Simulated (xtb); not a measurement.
xtb input (GFN1-xTB):

```bash
xtb mol.xyz --gfn 1 --sp --chrg 0 --uhf 0
```
mol.xyz:
```
9

O      0.00698159    -0.00938093     1.15639185
C      0.01002135     1.09121187     0.35485194
C     -0.00584318    -1.09682594     0.33719784
C     -0.00057460     0.72400222    -0.94957313
C     -0.01096108    -0.70850213    -0.96113124
H      0.01993172     2.04136423     0.85814072
H     -0.00976940    -2.05501900     0.82508919
H     -0.00100663     1.38402074    -1.80017025
H     -0.02086345    -1.35463467    -1.82226699
```

Output:

```
           -------------------------------------------------
          |                Calculation Setup                |
           -------------------------------------------------

           -------------------------------------------------
          |                 G F N 1 - x T B                 |
           -------------------------------------------------

        Reference                      10.1021/acs.jctc.7b00118
      * Hamiltonian:
        H0-scaling (s, p, d)           1.850000    2.250000    2.000000
        zeta-weighting                 0.000000
      * Dispersion:
        s8                             2.400000
        a1                             0.630000
        a2                             5.000000
        s9                             0.000000
      * Repulsion:
        kExp                           1.500000
        rExp                           1.000000
      * Coulomb:
        alpha                          2.000000
        third order                    atomic
        anisotropic                    false
      * Halogen bond correction:
        rad-scale                      1.300000
        damping                        0.440000

          ...................................................
          :                      SETUP                      :
          :.................................................:
          :  # basis functions                  28          :
          :  # atomic orbitals                  28          :
          :  # shells                           18          :
          :  # electrons                        26          :
          :  # halogen bonds                     0          :
          :  max. iterations                   250          :
          :  Hamiltonian                  GFN1-xTB          :
          :  restarted?                      false          :
          :  GBSA solvation                  false          :
          :  PC potential                    false          :
          :  electronic temp.          300.0000000     K    :
          :  accuracy                    1.0000000          :
          :  -> integral cutoff          0.2500000E+02      :
          :  -> integral neglect         0.1000000E-07      :
          :  -> SCF convergence          0.1000000E-05 Eh   :
          :  -> wf. convergence          0.2000000E-04 e    :
          :  Broyden damping             0.4000000          :
          :  net charge                          0          :
          :  unpaired electrons                  0          :
          ...................................................

 iter      E             dE          RMSdq      gap      omega  full diag
   1    -15.4554763 -0.154555E+02  0.930E+00    4.82       0.0  T
   2    -15.4840457 -0.285693E-01  0.550E+00    4.84       1.0  T
   3    -15.4833969  0.648779E-03  0.953E-01    4.89       1.0  T
   4    -15.4851950 -0.179815E-02  0.138E-01    4.85       1.0  T
   5    -15.4853600 -0.164936E-03  0.320E-02    4.85       1.0  T
   6    -15.4853662 -0.618824E-05  0.940E-04    4.85      35.5  T
   7    -15.4853662 -0.277015E-08  0.336E-04    4.85      99.2  T
   8    -15.4853662 -0.474619E-09  0.228E-05    4.85    1459.6  T
   9    -15.4853662 -0.177103E-11  0.226E-05    4.85    1472.3  T

   *** convergence criteria satisfied after 9 iterations ***

         #    Occupation            Energy/Eh            Energy/eV
      -------------------------------------------------------------
         1        2.0000           -0.8229537             -22.3937
       ...           ...                  ...                  ...
         7        2.0000           -0.6001119             -16.3299
         8        2.0000           -0.5429072             -14.7733
         9        2.0000           -0.5192556             -14.1297
        10        2.0000           -0.5093370             -13.8598
        11        2.0000           -0.4987783             -13.5724
        12        2.0000           -0.4559624             -12.4074
        13        2.0000           -0.4195438             -11.4164 (HOMO)
        14                         -0.2411674              -6.5625 (LUMO)
        15                         -0.1936058              -5.2683
        16                         -0.1092134              -2.9718
        17                         -0.0976652              -2.6576
        18                         -0.0951700              -2.5897
       ...                                ...                  ...
        28                          0.7328612              19.9422
      -------------------------------------------------------------
                  HL-Gap            0.1783764 Eh            4.8539 eV
             Fermi-level           -0.3303556 Eh           -8.9894 eV

 SCC (total)                   0 d,  0 h,  0 min,  0.009 sec
 SCC setup                      ...        0 min,  0.000 sec (  1.634%)
 Dispersion                     ...        0 min,  0.000 sec (  0.951%)
 classical contributions        ...        0 min,  0.000 sec (  0.496%)
 integral evaluation            ...        0 min,  0.002 sec ( 24.411%)
 iterations                     ...        0 min,  0.002 sec ( 27.025%)
 molecular gradient             ...        0 min,  0.004 sec ( 42.689%)
 printout                       ...        0 min,  0.000 sec (  2.581%)

         :::::::::::::::::::::::::::::::::::::::::::::::::::::
         ::                     SUMMARY                     ::
         :::::::::::::::::::::::::::::::::::::::::::::::::::::
         :: total energy             -15.285867708340 Eh    ::
         :: gradient norm              0.023749273281 Eh/a0 ::
         :: HOMO-LUMO gap              4.853869259119 eV    ::
         ::.................................................::
         :: SCC energy               -15.485366159992 Eh    ::
         :: -> electrostatic           0.024060767229 Eh    ::
         :: repulsion energy           0.202103692193 Eh    ::
         :: dispersion energy         -0.002605240541 Eh    ::
         :: halogen bond corr.         0.000000000000 Eh    ::
         :: add. restraining           0.000000000000 Eh    ::
         :: total charge              -0.000000000000 e     ::
         :::::::::::::::::::::::::::::::::::::::::::::::::::::

           -------------------------------------------------
          |                Property Printout                |
           -------------------------------------------------

    * Orbital Energies and Occupations

         #    Occupation            Energy/Eh            Energy/eV
      -------------------------------------------------------------
         1        2.0000           -0.8229537             -22.3937
         2        2.0000           -0.6983080             -19.0019
         3        2.0000           -0.6814764             -18.5439
         4        2.0000           -0.6229220             -16.9506
         5        2.0000           -0.6086271             -16.5616
         6        2.0000           -0.6066615             -16.5081
         7        2.0000           -0.6001119             -16.3299
         8        2.0000           -0.5429072             -14.7733
         9        2.0000           -0.5192556             -14.1297
        10        2.0000           -0.5093370             -13.8598
        11        2.0000           -0.4987783             -13.5724
        12        2.0000           -0.4559624             -12.4074
        13        2.0000           -0.4195438             -11.4164 (HOMO)
        14                         -0.2411674              -6.5625 (LUMO)
        15                         -0.1936058              -5.2683
        16                         -0.1092134              -2.9718
        17                         -0.0976652              -2.6576
Note: The following floating-point exceptions are signalling: IEEE_DENORMAL
normal termination of xtb
        18                         -0.0951700              -2.5897
        19                         -0.0865205              -2.3543
        20                          0.1252063               3.4070
        21                          0.1497806               4.0757
        22                          0.2029787               5.5233
        23                          0.2275621               6.1923
        24                          0.3380637               9.1992
       ...                                ...                  ...
        28                          0.7328612              19.9422
      -------------------------------------------------------------
                  HL-Gap            0.1783764 Eh            4.8539 eV
             Fermi-level           -0.3303556 Eh           -8.9894 eV

  Mulliken/CM5 charges         n(s)   n(p)   n(d)
     1O    -0.34805 -0.42655   1.695  4.653  0.000
     2C     0.18461  0.15641   1.008  2.808  0.000
     3C     0.18461  0.15641   1.008  2.808  0.000
     4C    -0.08540 -0.13753   1.053  3.033  0.000
     5C    -0.08540 -0.13753   1.053  3.033  0.000
     6H     0.03870  0.10218   0.961  0.000  0.000
     7H     0.03870  0.10218   0.961  0.000  0.000
     8H     0.03612  0.09221   0.964  0.000  0.000
     9H     0.03612  0.09221   0.964  0.000  0.000

Wiberg/Mayer (AO) data.
largest (>0.10) Wiberg bond orders for each atom

 ---------------------------------------------------------------------------
     #   Z sym  total        # sym  WBO       # sym  WBO       # sym  WBO
 ---------------------------------------------------------------------------
     1   8 O    2.316 --     3 C    1.077     2 C    1.077
     2   6 C    3.883 --     4 C    1.650     1 O    1.077     6 H    0.972
                             3 C    0.151
     3   6 C    3.883 --     5 C    1.650     1 O    1.077     7 H    0.972
                             2 C    0.151
     4   6 C    3.986 --     2 C    1.650     5 C    1.265     8 H    0.978
     5   6 C    3.986 --     3 C    1.650     4 C    1.265     9 H    0.978
     6   1 H    1.006 --     2 C    0.972
     7   1 H    1.006 --     3 C    0.972
     8   1 H    1.000 --     4 C    0.978
     9   1 H    1.000 --     5 C    0.978
 ---------------------------------------------------------------------------

Topologies differ in total number of bonds
Writing topology from bond orders to xtbtopo.mol

 dipole moment from electron density (au)
     X       Y       Z
  -0.0017   0.0022  -0.2771  total (Debye):    0.704

           -------------------------------------------------
          | TOTAL ENERGY              -15.285867708340 Eh   |
          | GRADIENT NORM               0.023749273281 Eh/α |
          | HOMO-LUMO GAP               4.853869259119 eV   |
           -------------------------------------------------

------------------------------------------------------------------------
------------------------------------------------------------------------
 total:
 SCF:
```
